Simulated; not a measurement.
CdO:
```xyz
2
Lattice="0.0000 2.3838 2.3838 2.3838 0.0000 2.3838 2.3838 2.3838 0.0000" Properties=species:S:1:pos:R:3 pbc="T T T"
O      0.0000     0.0000     0.0000
Cd     2.3838     2.3838     2.3838
```

Relaxed with PBE. Special points in fractions of this cell's reciprocal vectors: Γ (0.000, 0.000, 0.000); X (0.500, 0.000, 0.500); U (0.625, 0.250, 0.625); K (0.375, 0.375, 0.750); L (0.500, 0.500, 0.500); W (0.500, 0.250, 0.750).

List the band energies nearest the Fermi level at these points for the unnamed program at the PBE level (PAW).

In eV from the Fermi level; about four levels below and three above (degenerate sets whole), none deeper than 8.9 eV; … stands for higher levels left out; points with the same levels are listed once.

```
k                          below   above
-  -----------------------------  ------
Γ        -1.25 -1.25 -1.25 -0.54       …
X        -5.80 -4.06 -2.16 -2.16  3.68 …
U        -6.04 -3.23 -2.77 -1.22  5.17 …
L  -6.18 -6.18 -3.75 -0.05 -0.05  4.36 …
W        -5.89 -2.84 -2.84 -1.83  5.71 …
```

Space group Fm-3m (rock salt). Symmetry was held in the PBE relaxation. The volume moved by 25 % from the start of the relaxation. The measured gap is 0.84 eV (lower of two indirect gaps; 0 K or low temperature; 100 K; as given in E. Menéndez-Proupin, G. Gutiérrez, E. Palmero et al., Physical Review B (2004), arXiv:cond-mat/0405700), which this level misses. Scalar-relativistic: spin–orbit coupling is off unless named, which matters more the heavier the elements.

Potentials: the later of the program's two PAW sets.
